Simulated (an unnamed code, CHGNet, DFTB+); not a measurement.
**fcc Ni, elastic constant C12**

Reference value: 151 GPa (measured, 0 K, low-temperature values given for 0 K; zero-point effects included; as tabulated in Li et al. (2021), arXiv:2102.01972).

Q: Which of these levels comes closest to the reference?
A. LDA (unnamed code)
B. GFN1-xTB (DFTB+)
C. CHGNet 0.3.0 (CHGNet)
D. PBE (unnamed code)

A: D, PBE (unnamed code)

```
level (code)           value (GPa)  cell (Å³/atom)  difference (%)
---------------------  -----------  --------------  --------------
GFN1-xTB (DFTB+)              51.8           14.02             -66
CHGNet 0.3.0 (CHGNet)          179           10.75           +18.5
LDA (unnamed code)                   208           10.03             +38
PBE (unnamed code)                   157           10.89            +4.0
```

Closest of these to the reference: PBE (+4.0 %). GFN1-xTB (-66 %) lies farthest from it. Within 20 %: CHGNet 0.3.0, PBE.

The measured value isn't corrected to a static lattice, so vibrations enter the comparison. Spin-polarised runs: LDA (parallel moments), PBE (parallel moments). GFN1-xTB: the relaxed volume lies over a fifth from the starting cell. GFN1-xTB: the method was fitted mainly to molecules. Each level is taken at its own relaxed cell. The unnamed code's density-functional and Hartree–Fock values are scalar-relativistic unless marked +SOC, with PAW data made under PBE.

Machine-learned potentials (CHGNet 0.3.0) are trained on DFT data, which may include these solids.

Differences are worked out from the printed values.
